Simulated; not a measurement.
**KTaO$_{3}$: computed property card**

KTaO$_{3}$ (cubic perovskite, Pm-3m), a = 3.985 Å, b = 3.985 Å, c = 3.985 Å, α = 90.00°, β = 90.00°, γ = 90.00°.

Space group Pm-3m (No. 221), cubic perovskite; conventional cell a = 3.9853 Å, b = 3.9853 Å, c = 3.9853 Å, α = 90.00°, β = 90.00°, γ = 90.00°.

Method: the unnamed program at the HSE06 level (PAW). Geometry: relaxed at this level of theory. Other levels are named where they apply.

**Cell and energy**

* **Volume per atom**: 12.66 Å³
* **Density**: 7.03 g/cm³

**Electronic structure**

- Band gap: 3.60 eV (indirect)
- Valence-band maximum: at R
- Conduction-band minimum: at Γ
- Smallest direct gap on the standard path: 4.26 eV
- Gap with spin–orbit coupling: 3.45 eV (at the special points and the edges found without it)

**Mechanics**

* **Bulk modulus (Birch–Murnaghan fit)**: 213 GPa
* **Pressure derivative B′**: 4.4

**Charges**

- Bader charges: K +0.84, Ta +3.10, O -1.31 e

Measured values beside these (the calculation is for a static lattice, so differences also hold thermal and zero-point effects unless the basis says static lattice):

| quantity | measured | HSE06 | basis and source |
|---|---|---|---|
| gap (eV) | 3.64 | 3.60 (3.45 with spin–orbit coupling) | indirect; temperature not stated; as given in Burak Himmetoglu, Anderson Janotti, Journal of Physics Condensed Matter (2016), arXiv:1601.06205 |
| B₀ (GPa) | 220 | 213 | temperature not stated; as given in S. Tinte, M. G. Stachiotti, C. O. Rodriguez et al., Physical review. B, Condensed matter (1998), arXiv:cond-mat/9809379 |

Symmetry was held in the HSE06 relaxation. No spin polarisation was allowed. The hybrid was solved on a coarse mesh, the path and, where they were found, the r²SCAN edge points; its band edges are the extreme levels among these. Spin–orbit coupling is left out wherever it is not named.

Potentials: the earlier of the program's two PAW sets. The files were generated under PBE; for other functionals the program regenerates the frozen cores, and for LDA and PBEsol the local potential too.
